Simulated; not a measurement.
PbSe:
```cif
data_Pb4Se4
_chemical_formula_sum 'Se4 Pb4'
_space_group_name_H-M_alt 'Fm-3m'
_space_group_IT_number 225
_space_group_name_Hall '-F 4 2 3'
_cell_length_a 6.04139
_cell_length_b 6.04139
_cell_length_c 6.04139
_cell_angle_alpha 90.000
_cell_angle_beta 90.000
_cell_angle_gamma 90.000
loop_
_atom_site_label
_atom_site_type_symbol
_atom_site_symmetry_multiplicity
_atom_site_Wyckoff_symbol
_atom_site_fract_x
_atom_site_fract_y
_atom_site_fract_z
_atom_site_occupancy
Se1 Se 4 a 0.00000 0.00000 0.00000 1
Pb1 Pb 4 b 0.50000 0.50000 0.50000 1
```
(The calculation used a cell of 2 atoms; values per cell refer to that cell.)

Relaxed with LDA.

Task: Decompose the optical modes at the zone centre into irreducible representations, and say which are infrared and Raman allowed.

Result: Point group m-3m: Γ_opt = T1u. Infrared: T1u. Raman: none.

Task: Assign frequencies (DFPT, DFT-LDA with PAW potentials).

Result: T1u 56 cm⁻¹.

Symmetry was held in the LDA relaxation; of distortions, only those at the zone centre were tested. The measured gap is 0.27 eV (compiled measured gap; kind and temperature not stated; temperature not stated; as given in Manish Kothakonda, Aaron D. Kaplan, Eric B. Isaacs et al., ACS Materials Au (2022), arXiv:2208.02841), which this level misses. As this level gives no gap, phonon frequencies hold no LO–TO term and depend on the k-mesh and smearing (Fermi–Dirac, 0.1 eV here). Spin–orbit coupling is left out wherever it is not named.

Potentials: the later of the program's two PAW sets.
